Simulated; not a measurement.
**Be₂H₂ (singlet): PBE, revPBE, r2SCAN over a scan of the distance Be1–Be2, cc-pVDZ**

How well do these functionals follow the top wave-function level for Be₂H₂ (singlet) over a scan of the distance Be1–Be2?

The runs use an electronic-structure code, Gaussian basis; cc-pVDZ, all electrons in the functionals.

Plan: PBE, revPBE, r2SCAN, at 1.683 Å; 1.849 Å; 2.106 Å; 2.346 Å; 2.520 Å; 2.872 Å; 3.339 Å; 3.814 Å; 4.633 Å; 5.724 Å; 7.111 Å.

27 further runs of the same task are left out: 15 for a known fault of the program, 10 that didn't finish, 2 set aside as unsound or not needed.

## Step 1: The system

The geometry derives from a PBE0/def2-TZVP stationary point (not a proven minimum). One bond is set to the value named and the two fragments are kept rigid.

4 atoms, charge 0, spin multiplicity 1.

Atoms are counted from 1 here; the program's logs count them from 0.

Bond lengths: Be1–H3 1.348 Å, Be2–H4 1.348 Å.

No dispersion term is added.

The geometry shown and the zero of energy belong to the point 2.106 Å. The yardstick, FCI, and other wave-function levels (R restricted, U unrestricted, valence and pair active spaces) come from earlier runs.

## Step 2: PBE, 1.683 Å

The input, in.yaml:

```yaml
crystal:
  periodic: [false, false, false]
  atoms:
    - {symbol: Be, position_ang: [0.000000, 0.000000, 0.841500]}
    - {symbol: Be, position_ang: [0.000000, 0.000000, -0.841500]}
    - {symbol: H, position_ang: [0.000000, 0.000000, 2.189018]}
    - {symbol: H, position_ang: [0.000000, 0.000000, -2.189018]}
basis:
  gaussian: {orbitals: cc-pVDZ}
hamiltonian: {xc: {name: PBE}}
output: {orbitals: {seedname: orbitals}}
```

On the command line:

```console
$ dft run in.yaml --threads 1 --pin off --events-out ev --progress --plain --max-ram 2393MiB
```

Log:

```text
Functional definition: PBE
  name "PBE"
  cite "Perdew, Burke & Ernzerhof, Phys. Rev. Lett. 77, 3865 (1996) doi:10.1103/PhysRevLett.77.3865"
  parent pbe
  parameter kappa = 0.804
  parameter beta = 0.06672455060314922
  exchange = pbe_x(kappa = kappa, mu = beta*pi^2/3)
  correlation = pbe_c(beta = beta)
392 factors; their error is unknown
mean field evaluation 1: about -828.9930 eV, gradient 1.4e1 eV
mean field evaluation 2: about -829.6896 eV, gradient 6.0e0 eV
mean field evaluation 4: about -829.8785 eV, gradient 8.5e-2 eV
mean field evaluation 8: about -829.8516 eV, gradient 1.7e-5 eV
mean field -829.85157018 eV, -30.4964827104 hartree, gradient 3.6e-5 eV, S^2 0.000000; 0 other end points of the search recorded, 0 dependent functions left out
reference -829.85161158 eV, -30.4964842320 hartree; 5, 5 occupied and 33, 33 virtual orbitals, 392 factors
Total energy: -829.85161158 eV, -30.4964842320 hartree
```

Wall time 0.33 s (1 thread of Arm Neoverse V1, shared host).

## Step 3: PBE, 1.849 Å

The input, in.yaml:

```yaml
crystal:
  periodic: [false, false, false]
  atoms:
    - {symbol: Be, position_ang: [0.000000, 0.000000, 0.924500]}
    - {symbol: Be, position_ang: [0.000000, 0.000000, -0.924500]}
    - {symbol: H, position_ang: [0.000000, 0.000000, 2.272018]}
    - {symbol: H, position_ang: [0.000000, 0.000000, -2.272018]}
basis:
  gaussian: {orbitals: cc-pVDZ}
hamiltonian: {xc: {name: PBE}}
output: {orbitals: {seedname: orbitals}}
```

Same command.

Log (excerpt; [...] marks lines left out):

```text
Functional definition: PBE
  name "PBE"
  cite "Perdew, Burke & Ernzerhof, Phys. Rev. Lett. 77, 3865 (1996) doi:10.1103/PhysRevLett.77.3865"
  parent pbe
[...]
392 factors; their error is unknown
[...]
mean field -830.60023115 eV, -30.5239954938 hartree, gradient 4.5e-5 eV, S^2 0.000000; 0 other end points of the search recorded, 0 dependent functions left out
reference -830.60027291 eV, -30.5239970282 hartree; 5, 5 occupied and 33, 33 virtual orbitals, 392 factors
Total energy: -830.60027291 eV, -30.5239970282 hartree
```

Run time: 0.36 s. Hardware: 1 thread of Arm Neoverse V1, shared host.

## Step 4: PBE, 2.106 Å

The input, in.yaml:

```yaml
crystal:
  periodic: [false, false, false]
  atoms:
    - {symbol: Be, position_ang: [0.000000, 0.000000, 1.052730]}
    - {symbol: Be, position_ang: [0.000000, 0.000000, -1.052730]}
    - {symbol: H, position_ang: [0.000000, 0.000000, 2.400248]}
    - {symbol: H, position_ang: [0.000000, 0.000000, -2.400248]}
basis:
  gaussian: {orbitals: cc-pVDZ}
hamiltonian: {xc: {name: PBE}}
output: {orbitals: {seedname: orbitals}}
```

Launched as before.

Log (excerpt; [...] marks lines left out):

```text
Functional definition: PBE
  name "PBE"
  cite "Perdew, Burke & Ernzerhof, Phys. Rev. Lett. 77, 3865 (1996) doi:10.1103/PhysRevLett.77.3865"
  parent pbe
[...]
392 factors; their error is unknown
[...]
mean field -830.92278384 eV, -30.5358490865 hartree, gradient 4.2e-5 eV, S^2 0.000000; 0 other end points of the search recorded, 0 dependent functions left out
reference -830.92282567 eV, -30.5358506235 hartree; 5, 5 occupied and 33, 33 virtual orbitals, 392 factors
Total energy: -830.92282567 eV, -30.5358506235 hartree
```

It took 0.33 s on 1 thread of Arm Neoverse V1, shared host.

## Step 5: PBE, 2.346 Å

The input, in.yaml:

```yaml
crystal:
  periodic: [false, false, false]
  atoms:
    - {symbol: Be, position_ang: [0.000000, 0.000000, 1.173000]}
    - {symbol: Be, position_ang: [0.000000, 0.000000, -1.173000]}
    - {symbol: H, position_ang: [0.000000, 0.000000, 2.520518]}
    - {symbol: H, position_ang: [0.000000, 0.000000, -2.520518]}
basis:
  gaussian: {orbitals: cc-pVDZ}
hamiltonian: {xc: {name: PBE}}
output: {orbitals: {seedname: orbitals}}
```

The command is unchanged.

Log (excerpt; [...] marks lines left out):

```text
Functional definition: PBE
  name "PBE"
  cite "Perdew, Burke & Ernzerhof, Phys. Rev. Lett. 77, 3865 (1996) doi:10.1103/PhysRevLett.77.3865"
  parent pbe
[...]
392 factors; their error is unknown
[...]
mean field -830.75637998 eV, -30.5297338572 hartree, gradient 5.0e-5 eV, S^2 0.000000; 0 other end points of the search recorded, 0 dependent functions left out
reference -830.75642158 eV, -30.5297353861 hartree; 5, 5 occupied and 33, 33 virtual orbitals, 392 factors
Total energy: -830.75642158 eV, -30.5297353861 hartree
```

Wall time 0.36 s (1 thread of Arm Neoverse V1, shared host).

From 2.106 Å: +0.166 eV.

## Step 6: PBE, 2.520 Å

The input, in.yaml:

```yaml
crystal:
  periodic: [false, false, false]
  atoms:
    - {symbol: Be, position_ang: [0.000000, 0.000000, 1.260000]}
    - {symbol: Be, position_ang: [0.000000, 0.000000, -1.260000]}
    - {symbol: H, position_ang: [0.000000, 0.000000, 2.607518]}
    - {symbol: H, position_ang: [0.000000, 0.000000, -2.607518]}
basis:
  gaussian: {orbitals: cc-pVDZ}
hamiltonian: {xc: {name: PBE}}
output: {orbitals: {seedname: orbitals}}
```

The command is unchanged.

Log (excerpt; [...] marks lines left out):

```text
Functional definition: PBE
  name "PBE"
  cite "Perdew, Burke & Ernzerhof, Phys. Rev. Lett. 77, 3865 (1996) doi:10.1103/PhysRevLett.77.3865"
  parent pbe
[...]
392 factors; their error is unknown
[...]
mean field -830.50511299 eV, -30.5204999657 hartree, gradient 3.1e-5 eV, S^2 0.000000; 0 other end points of the search recorded, 0 dependent functions left out
reference -830.50515442 eV, -30.5205014881 hartree; 5, 5 occupied and 33, 33 virtual orbitals, 392 factors
Total energy: -830.50515442 eV, -30.5205014881 hartree
```

It took 0.39 s on 1 thread of Arm Neoverse V1, shared host.

From 2.106 Å: +0.418 eV.

## Step 7: PBE, 2.872 Å

The input, in.yaml:

```yaml
crystal:
  periodic: [false, false, false]
  atoms:
    - {symbol: Be, position_ang: [0.000000, 0.000000, 1.436000]}
    - {symbol: Be, position_ang: [0.000000, 0.000000, -1.436000]}
    - {symbol: H, position_ang: [0.000000, 0.000000, 2.783518]}
    - {symbol: H, position_ang: [0.000000, 0.000000, -2.783518]}
basis:
  gaussian: {orbitals: cc-pVDZ}
hamiltonian: {xc: {name: PBE}}
output: {orbitals: {seedname: orbitals}}
```

Same command.

Log (excerpt; [...] marks lines left out):

```text
Functional definition: PBE
  name "PBE"
  cite "Perdew, Burke & Ernzerhof, Phys. Rev. Lett. 77, 3865 (1996) doi:10.1103/PhysRevLett.77.3865"
  parent pbe
[...]
392 factors; their error is unknown
[...]
mean field -829.87803609 eV, -30.4974553148 hartree, gradient 7.6e-6 eV, S^2 0.000000; 0 other end points of the search recorded, 0 dependent functions left out
reference -829.87807728 eV, -30.4974568283 hartree; 5, 5 occupied and 33, 33 virtual orbitals, 392 factors
Total energy: -829.87807728 eV, -30.4974568283 hartree
```

Wall time 0.39 s (1 thread of Arm Neoverse V1, shared host).

From 2.106 Å: +1.045 eV.

## Step 8: PBE, 3.339 Å

The input, in.yaml:

```yaml
crystal:
  periodic: [false, false, false]
  atoms:
    - {symbol: Be, position_ang: [0.000000, 0.000000, 1.669500]}
    - {symbol: Be, position_ang: [0.000000, 0.000000, -1.669500]}
    - {symbol: H, position_ang: [0.000000, 0.000000, 3.017018]}
    - {symbol: H, position_ang: [0.000000, 0.000000, -3.017018]}
basis:
  gaussian: {orbitals: cc-pVDZ}
magnetization: {spin_polarized: true, initial_magnetization: 0}
hamiltonian: {xc: {name: PBE}}
output: {orbitals: {seedname: orbitals}}
```

Same command.

Log (excerpt; [...] marks lines left out):

```text
Functional definition: PBE
  name "PBE"
  cite "Perdew, Burke & Ernzerhof, Phys. Rev. Lett. 77, 3865 (1996) doi:10.1103/PhysRevLett.77.3865"
  parent pbe
[...]
392 factors; their error is unknown
[...]
mean field -829.05457299 eV, -30.4671936040 hartree, gradient 5.8e-6 eV, S^2 0.000000; 2 other end points of the search recorded, 0 dependent functions left out
reference -829.05461423 eV, -30.4671951196 hartree; 5, 5 occupied and 33, 33 virtual orbitals, 392 factors
Total energy: -829.05461423 eV, -30.4671951196 hartree
```

Run time: 0.84 s. Hardware: 1 thread of Arm Neoverse V1, shared host.

From the report: ⟨S²⟩ of the determinant 0.000 (pure singlet: 0.00).

From 2.106 Å: +1.868 eV.

## Step 9: PBE, 3.814 Å

The input, in.yaml:

```yaml
crystal:
  periodic: [false, false, false]
  atoms:
    - {symbol: Be, position_ang: [0.000000, 0.000000, 1.907000]}
    - {symbol: Be, position_ang: [0.000000, 0.000000, -1.907000]}
    - {symbol: H, position_ang: [0.000000, 0.000000, 3.254518]}
    - {symbol: H, position_ang: [0.000000, 0.000000, -3.254518]}
basis:
  gaussian: {orbitals: cc-pVDZ}
magnetization: {spin_polarized: true, initial_magnetization: 0}
hamiltonian: {xc: {name: PBE}}
output: {orbitals: {seedname: orbitals}}
```

Launched as before.

Log (excerpt; [...] marks lines left out):

```text
Functional definition: PBE
  name "PBE"
  cite "Perdew, Burke & Ernzerhof, Phys. Rev. Lett. 77, 3865 (1996) doi:10.1103/PhysRevLett.77.3865"
  parent pbe
[...]
392 factors; their error is unknown
[...]
mean field -828.38328885 eV, -30.4425243667 hartree, gradient 2.5e-5 eV, S^2 0.272134; 4 other end points of the search recorded, 0 dependent functions left out
reference -828.38333107 eV, -30.4425259184 hartree; 5, 5 occupied and 33, 33 virtual orbitals, 392 factors
Total energy: -828.38333107 eV, -30.4425259184 hartree
```

Run time: 1.8 s. Hardware: 1 thread of Arm Neoverse V1, shared host.

From the report: ⟨S²⟩ of the determinant 0.272 (pure singlet: 0.00).

From 2.106 Å: +2.539 eV.

## Step 10: PBE, 4.633 Å

The input, in.yaml:

```yaml
crystal:
  periodic: [false, false, false]
  atoms:
    - {symbol: Be, position_ang: [0.000000, 0.000000, 2.316500]}
    - {symbol: Be, position_ang: [0.000000, 0.000000, -2.316500]}
    - {symbol: H, position_ang: [0.000000, 0.000000, 3.664018]}
    - {symbol: H, position_ang: [0.000000, 0.000000, -3.664018]}
basis:
  gaussian: {orbitals: cc-pVDZ}
magnetization: {spin_polarized: true, initial_magnetization: 0}
hamiltonian: {xc: {name: PBE}}
output: {orbitals: {seedname: orbitals}}
```

Same command.

Log (excerpt; [...] marks lines left out):

```text
Functional definition: PBE
  name "PBE"
  cite "Perdew, Burke & Ernzerhof, Phys. Rev. Lett. 77, 3865 (1996) doi:10.1103/PhysRevLett.77.3865"
  parent pbe
[...]
392 factors; their error is unknown
[...]
mean field -827.97169445 eV, -30.4273985515 hartree, gradient 1.5e-5 eV, S^2 0.872867; 5 other end points of the search recorded, 0 dependent functions left out
reference -827.97174020 eV, -30.4274002331 hartree; 5, 5 occupied and 33, 33 virtual orbitals, 392 factors
Total energy: -827.97174020 eV, -30.4274002331 hartree
```

Run time: 2.2 s. Hardware: 1 thread of Arm Neoverse V1, shared host.

From the report: ⟨S²⟩ of the determinant 0.873 (pure singlet: 0.00). The determinant is far from a pure spin state, so its energy mixes those of several spin states (harmless only where they are near-degenerate, as at dissociation).

From 2.106 Å: +2.951 eV.

## Step 11: PBE, 5.724 Å

The input, in.yaml:

```yaml
crystal:
  periodic: [false, false, false]
  atoms:
    - {symbol: Be, position_ang: [0.000000, 0.000000, 2.862000]}
    - {symbol: Be, position_ang: [0.000000, 0.000000, -2.862000]}
    - {symbol: H, position_ang: [0.000000, 0.000000, 4.209518]}
    - {symbol: H, position_ang: [0.000000, 0.000000, -4.209518]}
basis:
  gaussian: {orbitals: cc-pVDZ}
magnetization: {spin_polarized: true, initial_magnetization: 0}
hamiltonian: {xc: {name: PBE}}
output: {orbitals: {seedname: orbitals}}
```

Launched as before.

Log (excerpt; [...] marks lines left out):

```text
Functional definition: PBE
  name "PBE"
  cite "Perdew, Burke & Ernzerhof, Phys. Rev. Lett. 77, 3865 (1996) doi:10.1103/PhysRevLett.77.3865"
  parent pbe
[...]
392 factors; their error is unknown
[...]
mean field -827.89073662 eV, -30.4244234064 hartree, gradient 2.5e-5 eV, S^2 0.988357; 7 other end points of the search recorded, 0 dependent functions left out
reference -827.89078690 eV, -30.4244252540 hartree; 5, 5 occupied and 33, 33 virtual orbitals, 392 factors
Total energy: -827.89078690 eV, -30.4244252540 hartree
```

Run time: 2.1 s. Hardware: 1 thread of Arm Neoverse V1, shared host.

From the report: ⟨S²⟩ of the determinant 0.988 (pure singlet: 0.00). The determinant is far from a pure spin state, so its energy mixes those of several spin states (harmless only where they are near-degenerate, as at dissociation).

From 2.106 Å: +3.032 eV.

## Step 12: PBE, 7.111 Å

The input, in.yaml:

```yaml
crystal:
  periodic: [false, false, false]
  atoms:
    - {symbol: Be, position_ang: [0.000000, 0.000000, 3.555500]}
    - {symbol: Be, position_ang: [0.000000, 0.000000, -3.555500]}
    - {symbol: H, position_ang: [0.000000, 0.000000, 4.903018]}
    - {symbol: H, position_ang: [0.000000, 0.000000, -4.903018]}
basis:
  gaussian: {orbitals: cc-pVDZ}
magnetization: {spin_polarized: true, initial_magnetization: 0}
hamiltonian: {xc: {name: PBE}}
output: {orbitals: {seedname: orbitals}}
```

Same command.

Log (excerpt; [...] marks lines left out):

```text
Functional definition: PBE
  name "PBE"
  cite "Perdew, Burke & Ernzerhof, Phys. Rev. Lett. 77, 3865 (1996) doi:10.1103/PhysRevLett.77.3865"
  parent pbe
[...]
392 factors; their error is unknown
[...]
mean field -827.88361804 eV, -30.4241618032 hartree, gradient 5.5e-6 eV, S^2 1.000481; 7 other end points of the search recorded, 0 dependent functions left out
reference -827.88367159 eV, -30.4241637714 hartree; 5, 5 occupied and 33, 33 virtual orbitals, 392 factors
Total energy: -827.88367159 eV, -30.4241637714 hartree
```

It took 2.8 s on 1 thread of Arm Neoverse V1, shared host.

From the report: ⟨S²⟩ of the determinant 1.000 (pure singlet: 0.00). The determinant is far from a pure spin state, so its energy mixes those of several spin states (harmless only where they are near-degenerate, as at dissociation).

From 2.106 Å: +3.039 eV.

## Step 13: revPBE, 1.683 Å

The input, in.yaml:

```yaml
crystal:
  periodic: [false, false, false]
  atoms:
    - {symbol: Be, position_ang: [0.000000, 0.000000, 0.841500]}
    - {symbol: Be, position_ang: [0.000000, 0.000000, -0.841500]}
    - {symbol: H, position_ang: [0.000000, 0.000000, 2.189018]}
    - {symbol: H, position_ang: [0.000000, 0.000000, -2.189018]}
basis:
  gaussian: {orbitals: cc-pVDZ}
hamiltonian: {xc: {name: revPBE}}
```

Same command.

Log (excerpt; [...] marks lines left out):

```text
Functional definition: revPBE
  name "revPBE"
  cite "Zhang & Yang, Phys. Rev. Lett. 80, 890 (1998) doi:10.1103/PhysRevLett.80.890"
  cite "Perdew, Burke & Ernzerhof, Phys. Rev. Lett. 77, 3865 (1996) doi:10.1103/PhysRevLett.77.3865"
[...]
392 factors; their error is unknown
[...]
mean field -831.78762674 eV, -30.5676314770 hartree, gradient 3.8e-5 eV, S^2 0.000000; 0 other end points of the search recorded, 0 dependent functions left out
reference -831.78767828 eV, -30.5676333707 hartree; 5, 5 occupied and 33, 33 virtual orbitals, 392 factors
Total energy: -831.78767828 eV, -30.5676333707 hartree
```

Run time: 0.36 s. Hardware: 1 thread of Arm Neoverse V1, shared host.

[end of part 1 of 3]
